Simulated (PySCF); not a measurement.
# BHLYP/def2-TZVPP run of CF2 (SMILES F[C]F)

What is the energy change on altering one bond length of CF2 at BHLYP/def2-TZVPP? Input form: a Python script.

Program for the calculation: PySCF 2.14.0.

2 further runs of the same task are left out: 2 set aside as unsound or not needed.

### Step 1. The structure to begin with

CF2 has 3 atoms, charge 0, and is taken as a singlet. SMILES: `F[C]F`. The shape is that of a PBE0-D4/def2-TZVP optimisation.

Bond lengths: F1–C2 1.296 Å, C2–F3 1.296 Å. Angles: F1–C2–F3 104.7°.

### Step 2. A single-point energy at BHLYP/def2-TZVPP

run.py

```python
from pyscf import gto, dft

system = gto.M(
    atom=[
    ('F', (0.316310, 0.971410, 0.281600)),
    ('C', (0.382340, -0.318520, 0.175150)),
    ('F', (-0.698640, -0.652890, -0.456750)),
],
    max_memory=1860,
    verbose=4,
    basis='def2-tzvpp',
    spin=0,
)

mf = dft.RKS(system)
mf.xc = 'bhandhlyp'
mf.conv_tol = 1e-10
mf.grids.level = 5
mf.kernel()
if not mf.converged:
    mf = mf.newton().run(mf.mo_coeff, mf.mo_occ)

e_final = mf.e_tot
print('Final energy', e_final)
```

Command:

```sh
$ OMP_NUM_THREADS=1 python run.py
```

The log of the run:

```text
PySCF version 2.14.0

[INPUT] num. atoms = 3
[INPUT] num. electrons = 24
[INPUT] charge = 0
[INPUT] spin (= nelec alpha-beta = 2S) = 0
[INPUT] symmetry False subgroup None
[INPUT] Mole.unit = angstrom
[INPUT] Symbol           X                Y                Z      unit          X                Y                Z       unit  Magmom
[INPUT]  1 F      0.316310000000   0.971410000000   0.281600000000 AA    0.597739270461   1.835698854664   0.532146876678 Bohr   0.0
[INPUT]  2 C      0.382340000000  -0.318520000000   0.175150000000 AA    0.722517886466  -0.601915565196   0.330985530718 Bohr   0.0
[INPUT]  3 F     -0.698640000000  -0.652890000000  -0.456750000000 AA   -1.320238259666  -1.233783289467  -0.863132407395 Bohr   0.0

nuclear repulsion = 64.9794249520572
number of shells = 33
number of NR pGTOs = 138
number of NR cGTOs = 93
basis = def2-tzvpp
ecp = {}

******** <class 'pyscf.dft.rks.RKS'> ********
method = RKS
initial guess = minao
damping factor = 0
level_shift factor = 0
DIIS = <class 'pyscf.scf.diis.CDIIS'>
diis_start_cycle = 1
diis_space = 8
diis_damp = 0
SCF conv_tol = 1e-10
SCF conv_tol_grad = None
SCF max_cycles = 50
direct_scf = True
direct_scf_tol = 1e-13
XC library pyscf.dft.libxc version 7.0.0
    S. Lehtola, C. Steigemann, M. J.T. Oliveira, and M. A.L. Marques.,  SoftwareX 7, 1–5 (2018)
XC functionals = bhandhlyp
    Defined through Gaussian implementation.
radial grids:
    Treutler-Ahlrichs [JCP 102, 346 (1995); DOI:10.1063/1.469408] (M4) radial grids

becke partition: Becke, JCP 88, 2547 (1988); DOI:10.1063/1.454033
pruning grids: <function nwchem_prune>
grids dens level: 5
symmetrized grids: False
atomic radii adjust function: <function treutler_atomic_radii_adjust>
small_rho_cutoff = 0
Set gradient conv threshold to 1e-05
Initial guess from minao.
tot grids = 130736
init E= -238.030126610133
  HOMO = -0.28618272802785  LUMO = -0.052955831860114  gap/eV = 6.34643
cycle= 1 E= -237.634745330557  delta_E= 0.395  |g|= 0.657  |ddm|=  1.5
  HOMO = -0.428974265129845  LUMO = -0.0981356314027764  gap/eV = 9.00258
cycle= 2 E= -237.615519737691  delta_E= 0.0192  |g|= 0.789  |ddm|= 0.685
  HOMO = -0.391304622721663  LUMO = -0.0468352402769945  gap/eV = 9.37349
cycle= 3 E= -237.70903097869  delta_E= -0.0935  |g|= 0.0533  |ddm|= 0.323
  HOMO = -0.381444397169933  LUMO = -0.03297301023796  gap/eV = 9.48239
cycle= 4 E= -237.709484888614  delta_E= -0.000454  |g|= 0.0119  |ddm|= 0.0397
  HOMO = -0.384422574567321  LUMO = -0.0349266506924728  gap/eV = 9.51027
cycle= 5 E= -237.709524053611  delta_E= -3.92e-05  |g|= 0.00176  |ddm|= 0.0156
  HOMO = -0.38394731564096  LUMO = -0.0346227634968557  gap/eV = 9.50561
cycle= 6 E= -237.709525700052  delta_E= -1.65e-06  |g|= 0.000455  |ddm|= 0.00335
  HOMO = -0.384045168344596  LUMO = -0.0347318589592369  gap/eV = 9.50530
cycle= 7 E= -237.709525776468  delta_E= -7.64e-08  |g|= 6.36e-05  |ddm|= 0.000632
  HOMO = -0.384040397808079  LUMO = -0.0347270533339277  gap/eV = 9.50530
cycle= 8 E= -237.7095257784  delta_E= -1.93e-09  |g|= 1.12e-05  |ddm|= 7.8e-05
  HOMO = -0.384039192245538  LUMO = -0.034725683258106  gap/eV = 9.50530
cycle= 9 E= -237.709525778457  delta_E= -5.74e-11  |g|= 3.15e-06  |ddm|= 1.23e-05
  HOMO = -0.38403966131348  LUMO = -0.0347262523159309  gap/eV = 9.50530
Extra cycle  E= -237.709525778458  delta_E= -7.39e-13  |g|= 3.26e-06  |ddm|= 3.12e-06
converged SCF energy = -237.709525778458
Final energy -237.709525778458
```

Run time: 27 s. Hardware: 1 thread of Intel Xeon at 2.50GHz (Skylake/Cascade Lake), shared host; peak memory 0.45 GiB.

### Step 3. The distorted shape, same level

input.py

```python
from pyscf import gto, dft

mol = gto.M(
    atom=[
    ('F', (0.856799, 1.138595, 0.597549)),
    ('C', (0.922829, -0.151335, 0.491099)),
    ('F', (-0.698640, -0.652890, -0.456750)),
],
    max_memory=1860,
    charge=0,
    basis='def2-tzvpp',
    verbose=3,
)

myscf = dft.RKS(mol)
myscf.xc = 'bhandhlyp'
myscf.grids.level = 5
myscf.conv_tol = 1e-10
myscf.kernel()
if not myscf.converged:
    myscf = myscf.newton().run(myscf.mo_coeff, myscf.mo_occ)

energy = myscf.e_tot
print('Final energy', energy)
```

Command:

```sh
$ OMP_NUM_THREADS=1 python input.py
```

The log of the run:

```text
converged SCF energy = -237.601788106018
Final energy -237.60178810601778
```

Wall time 26 s (1 thread of Intel Xeon at 2.50GHz (Skylake/Cascade Lake), shared host); peak memory 0.45 GiB.

### Step 4. Summary of results

At BHLYP/def2-TZVPP:

| quantity | value |
| --- | --- |
| first shape: total energy | -237.70953 Eh |
| first shape: dipole moment | 0.52 D |
| first shape: HOMO energy | -10.45 eV |
| first shape: LUMO energy | -0.94 eV |
| first shape: HOMO–LUMO gap | 9.51 eV |
| distorted shape: total energy | -237.60179 Eh |
| distorted shape: dipole moment | 3.87 D |
| distorted shape: HOMO energy | -11.27 eV |
| distorted shape: LUMO energy | -3.37 eV |
| distorted shape: HOMO–LUMO gap | 7.90 eV |
| energy change with the C2–F3 bond stretched from 1.296 to 1.944 Å | 2.932 eV |

**Reading.** With the C2–F3 bond stretched from 1.296 to 1.944 Å the energy rises by 2.93 eV (68 kcal/mol). The first shape isn't relaxed at this level, so the change isn't measured from a minimum.
